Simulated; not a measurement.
According to the unnamed program at the PBEsol level (PAW), CsCl in the CsCl type structure (Pm-3m) relaxes to a = 4.069 Å. Cs has 8 nearest neighbours from 3.52 Å (cubic); Cl has 8 nearest neighbours from 3.52 Å (cubic). Against the elements it lies at -1.96 eV/atom, with no fitted shifts.

The Kohn–Sham gap is 5.23 eV (direct). The valence maximum lies at Γ and the conduction minimum at Γ. HSE06 on the same cell gives 6.64 eV. Gap from PBEsol with spin–orbit coupling: 5.15 eV.

The bulk modulus is 18.5 GPa.

Measured, for comparison: B₀ (GPa) 18.2 [room temperature; as given in arXiv:1605.08080] against 18.5; ΔH_f (eV/atom) -2.29 [room temperature; 298 K; as given in McBride, Gordon, Reno, NASA TM-4513 (1993)] against -1.96. The calculation is for a static lattice.

Symmetry was held in the PBEsol relaxation. The references are the lowest solids computed at this level, not always the standard phases (solids in place of the gases). Scalar-relativistic: spin–orbit coupling is off unless named, which matters more the heavier the elements.

Potentials: the earlier of the program's two PAW sets. The files were generated under PBE; for other functionals the program regenerates the frozen cores, and for LDA and PBEsol the local potential too.
